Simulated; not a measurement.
According to the unnamed program at the HSE06 level (PAW), AlN in the zinc blende structure (F-43m) relaxes to a = 4.366 Å. N has 4 nearest neighbours from 1.89 Å (tetrahedral); Al has 4 nearest neighbours from 1.89 Å (tetrahedral).

It is gapped at this level: 4.56 eV (indirect). The valence maximum lies at Γ and the conduction minimum at X (3 equivalent valleys).

The bulk modulus is 212 GPa. Bader charges are N -2.46, Al +2.46 e.

Measured, for comparison: gap (eV) 5.34 [temperature not stated; as given in Daiki Deguchi, Kazunori Sato, Hiori Kino et al., Japanese Journal of Applied Physics (2016), arXiv:1512.06930] against 4.56. The calculation is for a static lattice.

The HSE06 relaxation kept the symmetry of its start. The hybrid was solved on a coarse mesh, the path and, where they were found, the r²SCAN edge points; its band edges are the extreme levels among these.

Potentials: the later of the program's two PAW sets.
